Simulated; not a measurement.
Problem. BiClO in space group P4/nmm (No. 129; Bi on 2c, Cl on 2c, O on 2a) is relaxed with the unnamed program at the r²SCAN level (PAW). What lattice parameters of the conventional cell result?

Solution. a = 3.894 Å, c = 7.579 Å.

Problem. Give the free coordinates with the occupied sites.

Solution. In one choice of origin and axes:

| atom | site | symmetry | x | y | z |
|---|---|---|---|---|---|
| Bi | 2c | 4mm | 0.5000 | 0.0000 | 0.1657 |
| Cl | 2c | 4mm | 0.0000 | 0.5000 | 0.3447 |
| O | 2a | -4m2 | 0.0000 | 0.0000 | 0.0000 |

Problem. Is it a metal or does it have a gap at this level?

Solution. A gap of 2.99 eV, indirect.

Measured, for comparison: gap (eV) 3.32 [optical gap; temperature not stated; as given in Zhao Ran, Xinjiang Wang, Yuwei Li et al., npj Computational Materials (2018), arXiv:1808.07618] against 2.99 (no spin–orbit coupling). The calculation is for a static lattice.

The workflow started from a Materials Project entry (that database holds measured and hypothetical structures alike); the Crystallography Open Database files this formula in space group No. 129, but the cells were not matched. Whether it is the stable phase at ambient conditions was not checked. The cell was relaxed with r²SCAN under the symmetry of its start; whether a distortion lowers the energy is not shown. A crystal of weakly bound layers computed without a dispersion correction: the cell and the soft elastic constants depend strongly on that. Spin–orbit coupling is left out wherever it is not named.

Potentials: the later of the program's two PAW sets.
